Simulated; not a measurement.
InSb (zinc blende, F-43m) is relaxed with plane-wave PAW r²SCAN. What lattice parameters of the conventional cell result?

a = 6.557 Å.

Is it a metal or does it have a gap at this level?

No gap at this level.

Measured, for comparison: gap (eV) 0.26 [E0, Γ; static lattice; as given in arXiv:2302.06325] against 0.00 (0.00 with spin–orbit coupling); a (Å) 6.468 [static lattice; 0 K; as given in Daniel Mejia-Rodriguez, S. B. Trickey, Physical review. B. (2018), arXiv:1807.09216] against 6.557. The calculation is for a static lattice.

Symmetry was held in the r²SCAN relaxation. Scalar-relativistic: spin–orbit coupling is off unless named, which matters more the heavier the elements.

Potentials: the earlier of the program's two PAW sets. The files were generated under PBE; for other functionals the program regenerates the frozen cores, and for LDA and PBEsol the local potential too.
